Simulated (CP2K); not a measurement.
# PBE/def2-SVP run of C5H6 (2-methyl-1-buten-3-yne)

Aim: the energy change on altering one bond length of C5H6 (2-methyl-1-buten-3-yne) at PBE/def2-SVP, from 2 runs. 

Program for the calculation: CP2K 2026.2.

1 further run of the same task is left out (set aside as unsound or not needed).

**Measured values to compare with.**

NIST CCCBDB quotes, for the gas: dipole moment 0.51 D.

How close the calculation comes is told below.

## (1) The molecule

C5H6 has 11 atoms, charge 0, and is taken as a singlet. As SMILES, `C#CC(=C)C`. Geometry: relaxed at PBE0-D4/def2-TZVP.

Bond lengths: C1–C2 1.203 Å, C2–C3 1.426 Å, C3–C4 1.335 Å, C3–C5 1.500 Å, C1–H6 1.064 Å, C4–H7 1.084 Å, C4–H8 1.082 Å, C5–H9 1.093 Å, C5–H10 1.093 Å, C5–H11 1.090 Å. Some angles: C1–C2–C3 177.6°, C2–C3–C4 120.8°, C2–C3–C5 116.1°, C4–C3–C5 123.1°, C2–C1–H6 179.2°, C3–C4–H7 120.7°, C3–C4–H8 121.4°, C3–C5–H9 110.6°, C3–C5–H10 110.6°, C3–C5–H11 110.8°.

## (2) A single-point energy at PBE/def2-SVP

Contents of job.inp:

```
&FORCE_EVAL
 METHOD QUICKSTEP
 &DFT
  BASIS_SET_FILE_NAME ./def2_svp.basis
  POTENTIAL_FILE_NAME POTENTIAL
  &QS
   METHOD GAPW
   EPS_DEFAULT 1.0E-10
  &END QS
  &MGRID
   CUTOFF 280
   REL_CUTOFF 50
   NGRIDS 4
  &END MGRID
  &POISSON
   PERIODIC NONE
   POISSON_SOLVER MULTIPOLE
  &END POISSON
  &SCF
   SCF_GUESS ATOMIC
   EPS_SCF 1.0E-07
   MAX_SCF 150
   ADDED_MOS 3
   &DIAGONALIZATION
    ALGORITHM STANDARD
   &END DIAGONALIZATION
   &MIXING
    METHOD DIRECT_P_MIXING
    ALPHA 0.4
   &END MIXING
  &END SCF
  &XC
   &XC_FUNCTIONAL
    &GGA_X_PBE
    &END GGA_X_PBE
    &GGA_C_PBE
    &END GGA_C_PBE
   &END XC_FUNCTIONAL
  &END XC
  &PRINT
   &MOMENTS
    PERIODIC F
    REFERENCE COM
    MAX_MOMENT 1
   &END MOMENTS
   &MO ON
    ENERGIES T
    OCCUPATION_NUMBERS T
    NDIGITS 6
    &EACH
     QS_SCF 0
    &END EACH
    ADD_LAST NUMERIC
   &END MO
   &LOWDIN ON
   &END LOWDIN
   &HIRSHFELD OFF
   &END HIRSHFELD
   &MO_MOLDEN ON
    NDIGITS 8
   &END MO_MOLDEN
  &END PRINT
 &END DFT
 &SUBSYS
  &CELL
   ABC 10.7 11.7 9.5
   PERIODIC NONE
  &END CELL
  &COORD
   C      3.994300     7.387900     5.549150
   C      4.552700     6.458300     5.028450
   C      5.266400     5.384400     4.420050
   C      4.621000     4.312800     3.954650
   C      6.755900     5.542100     4.342650
   H      3.486500     8.203000     6.007650
   H      5.164500     3.497000     3.492350
   H      3.544100     4.228500     4.024950
   H      7.182000     5.662500     5.342050
   H      7.018100     6.437300     3.773150
   H      7.213500     4.674500     3.866450
  &END COORD
  &KIND C
   BASIS_SET def2-SVP
   POTENTIAL ALL
   LEBEDEV_GRID 194
   RADIAL_GRID 100
  &END KIND
  &KIND H
   BASIS_SET def2-SVP
   POTENTIAL ALL
   LEBEDEV_GRID 194
   RADIAL_GRID 100
  &END KIND
 &END SUBSYS
&END FORCE_EVAL

&GLOBAL
 PROJECT_NAME job
 RUN_TYPE ENERGY
 PRINT_LEVEL MEDIUM
&END GLOBAL
```

Run with:

```console
OMP_NUM_THREADS=1 cp2k.psmp -i job.inp > job.out 2>&1
```

The program printed:

```text
CP2K| version string:                                       CP2K version 2026.2
[...]
 GLOBAL| Method name                                                        CP2K
[...]
 GLOBAL| Run type                                                         ENERGY
[...]
 DFT| Spin restricted Kohn-Sham (RKS) calculation                            RKS
 DFT| Multiplicity                                                             1
[...]
 DFT| Charge                                                                   0
[...]
 FUNCTIONAL| GGA_X_PBE:
[...]
 FUNCTIONAL| GGA_C_PBE:
[...]
 QS| Method:                                                                GAPW
[...]
 QS| Density cutoff [a.u.]:                                                140.0
[...]
 QS| Relative density cutoff [a.u.]:                                        25.0
[...]
                             - Atoms:                                         11
[...]
                             - Spherical basis functions:                    100
[...]
 Number of electrons:                                                         36
[...]
     1 P_Mix/Diag. 0.40E+00    1.0     0.56313618      -194.4100330751 -1.94E+02
[...]
    20 DIIS/Diag.  0.70E-07    1.1     0.00000004      -193.6417079657  1.42E-13
  *** SCF run converged in    20 steps ***
[...]
  Overlap energy of the core charge distribution:               0.00007593153046
  Self energy of the core charge distribution:               -154.02657684847242
  Core Hamiltonian energy:                                    -33.57172350257645
  Hartree energy:                                              62.95812076122400
  Exchange-correlation energy:                                -12.15319259897924
[...]
                     Mulliken Population Analysis
 #  Atom  Element  Kind  Atomic population                           Net charge
       1     C        1          6.437102                             -0.437102
       2     C        1          5.603214                              0.396786
       3     C        1          6.193197                             -0.193197
       4     C        1          5.991574                              0.008426
       5     C        1          5.925447                              0.074553
       6     H        2          0.995187                              0.004813
       7     H        2          0.981120                              0.018880
       8     H        2          0.975117                              0.024883
       9     H        2          0.957645                              0.042355
      10     H        2          0.957637                              0.042363
      11     H        2          0.982760                              0.017240
 # Total charge                             36.000000                 -0.000000
[...]
  Dipole moment [Debye]
    X=  0.4980216E+00 Y= -0.1127152E+00 Z= -0.1100217E+00  Total=      0.5223361
 ENERGY| Total FORCE_EVAL ( QS ) energy [hartree]           -193.641707965675778
[...]
```

Run time: 22 s. Hardware: 1 thread of Arm Neoverse V1, shared host; peak memory 0.6 GiB.

## (3) The distorted shape

Contents of molecule.inp:

```
&GLOBAL
    PROJECT molecule
    RUN_TYPE ENERGY
    PRINT_LEVEL MEDIUM
&END GLOBAL

&FORCE_EVAL
    METHOD QS
    &DFT
        BASIS_SET_FILE_NAME ./def2_svp.basis
        POTENTIAL_FILE_NAME POTENTIAL
        &QS
            METHOD GAPW
            EPS_DEFAULT 1.0E-10
        &END QS
        &MGRID
            CUTOFF 280
            REL_CUTOFF 50
            NGRIDS 4
        &END MGRID
        &POISSON
            PERIODIC NONE
            POISSON_SOLVER MULTIPOLE
        &END POISSON
        &SCF
            SCF_GUESS ATOMIC
            EPS_SCF 1.0E-07
            MAX_SCF 100
            ADDED_MOS 10
            &DIAGONALIZATION
                ALGORITHM STANDARD
            &END DIAGONALIZATION
            &MIXING
                METHOD DIRECT_P_MIXING
                ALPHA 0.4
            &END MIXING
        &END SCF
        &XC
            &XC_FUNCTIONAL
                &GGA_X_PBE
                &END GGA_X_PBE
                &GGA_C_PBE
                &END GGA_C_PBE
            &END XC_FUNCTIONAL
        &END XC
        &PRINT
            &MOMENTS
                PERIODIC F
                REFERENCE COM
                MAX_MOMENT 1
            &END MOMENTS
            &MO ON
                ENERGIES T
                OCCUPATION_NUMBERS T
                NDIGITS 6
                &EACH
                    QS_SCF 0
                &END EACH
                ADD_LAST NUMERIC
            &END MO
            &LOWDIN ON
            &END LOWDIN
            &HIRSHFELD OFF
            &END HIRSHFELD
        &END PRINT
    &END DFT
    &SUBSYS
        &CELL
            ABC 11.1 12.2 9.8
            PERIODIC NONE
        &END CELL
        &COORD
            C     -1.701933     2.302525     1.327786
            C     -1.143533     1.372925     0.807086
            C     -0.073000    -0.237900    -0.105500
            C     -0.718400    -1.309500    -0.570900
            C      1.416500    -0.080200    -0.182900
            H     -2.209733     3.117625     1.786286
            H     -0.174900    -2.125300    -1.033200
            H     -1.795300    -1.393800    -0.500600
            H      1.842600     0.040200     0.816500
            H      1.678700     0.815000    -0.752400
            H      1.874100    -0.947800    -0.659100
        &END COORD
        &TOPOLOGY
            &CENTER_COORDINATES
            &END CENTER_COORDINATES
        &END TOPOLOGY
        &KIND C
            BASIS_SET def2-SVP
            POTENTIAL ALL
            LEBEDEV_GRID 194
            RADIAL_GRID 100
        &END KIND
        &KIND H
            BASIS_SET def2-SVP
            POTENTIAL ALL
            LEBEDEV_GRID 194
            RADIAL_GRID 100
        &END KIND
    &END SUBSYS
&END FORCE_EVAL
```

Run with:

```console
OMP_NUM_THREADS=1 cp2k.psmp -i molecule.inp > molecule.out 2>&1
```

The program printed (excerpt; [...] marks lines left out):

```text
CP2K| version string:                                       CP2K version 2026.2
[...]
 GLOBAL| Method name                                                        CP2K
[...]
 GLOBAL| Run type                                                         ENERGY
[...]
 DFT| Spin restricted Kohn-Sham (RKS) calculation                            RKS
 DFT| Multiplicity                                                             1
[...]
 DFT| Charge                                                                   0
[...]
 FUNCTIONAL| GGA_X_PBE:
[...]
 FUNCTIONAL| GGA_C_PBE:
[...]
 QS| Method:                                                                GAPW
[...]
 QS| Density cutoff [a.u.]:                                                140.0
[...]
 QS| Relative density cutoff [a.u.]:                                        25.0
[...]
                             - Atoms:                                         11
[...]
                             - Spherical basis functions:                    100
[...]
 Number of electrons:                                                         36
[...]
     1 P_Mix/Diag. 0.40E+00    1.2     0.54795069      -194.0311516136 -1.94E+02
[...]
    19 DIIS/Diag.  0.18E-06    1.2     0.00000007      -193.5336516516 -6.82E-13
  *** SCF run converged in    19 steps ***
[...]
  Overlap energy of the core charge distribution:               0.00007530081116
  Self energy of the core charge distribution:               -154.02657684847242
  Core Hamiltonian energy:                                    -34.07265353609513
  Hartree energy:                                              63.46279575838193
  Exchange-correlation energy:                                -11.96335238197626
[...]
                     Mulliken Population Analysis
 #  Atom  Element  Kind  Atomic population                           Net charge
       1     C        1          6.333302                             -0.333302
       2     C        1          5.837584                              0.162416
       3     C        1          6.101897                             -0.101897
       4     C        1          6.025882                             -0.025882
       5     C        1          5.967484                              0.032516
[...]
  Dipole moment [Debye]
    X=  0.1371619E+01 Y= -0.1302490E+01 Z= -0.7945750E+00  Total=      2.0516263
 ENERGY| Total FORCE_EVAL ( QS ) energy [hartree]           -193.533651651614576
[...]
```

It took 24 s on 1 thread of Arm Neoverse V1, shared host; peak memory 0.7 GiB.

## (4) Results

At PBE/def2-SVP:

```
                                                         quantity          value
                                        first shape: total energy  -193.64171 Eh
                                       first shape: dipole moment         0.52 D
                                         first shape: HOMO energy       -5.83 eV
                                         first shape: LUMO energy       -1.49 eV
                                       first shape: HOMO–LUMO gap        4.35 eV
                                    distorted shape: total energy  -193.53365 Eh
                                   distorted shape: dipole moment         2.05 D
                                     distorted shape: HOMO energy       -6.30 eV
                                     distorted shape: LUMO energy       -2.38 eV
                                   distorted shape: HOMO–LUMO gap        3.92 eV
energy change with the C2–C3 bond stretched from 1.426 to 2.139 Å       2.940 eV
```

What this shows: With the C2–C3 bond stretched from 1.426 to 2.139 Å the energy rises by 2.94 eV (284 kJ/mol). The first shape isn't relaxed at this level, so the change isn't measured from a minimum. A restricted reference can't describe the breaking bond well at this length. Experiment gives 0.51 D for the dipole moment (NIST CCCBDB), so the computed value is 0.01 D (2.4 %) too high.
